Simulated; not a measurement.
For rock-salt ScN, PBEsol (PAW) gives:

lattice constant a: 4.466 Å
bulk modulus: 213 GPa
band gap at the measured cell: 0.00 eV

Problem. What does HSE06 (plane waves, PAW) give for the same quantities?

Solution. 
- lattice constant a: 4.489 Å (goes up by 0.5 %)
- bulk modulus: 217 GPa (goes up by 1.9 %)
- band gap at the measured cell: 0.92 eV (goes up by 0.92 eV)

For comparison: lattice constant a 4.501 Å (measured, room temperature, not corrected to a static lattice, our sources range from 4.500 to 4.520; as tabulated in Ekuma et al. (2012), arXiv:1206.4277); band gap 0.9 ± 0.1 eV (measured, temperature not stated, no zero-point or thermal correction, indirect Γ-X, our sources range from 0.90 to 1.30; as tabulated in Qteish et al. (2006), arXiv:cond-mat/0611435).

Changes are worked out from the printed values.

Unless a cell is named, each level is at its own relaxed cell (PBEsol 11.13, HSE06 11.30 Å³/atom).

A gap of zero means that the bands touch or overlap. Density-functional gaps are differences of (generalised) Kohn–Sham levels.

The program's density-functional and Hartree–Fock values are scalar-relativistic unless marked +SOC, with PAW data made under PBE.
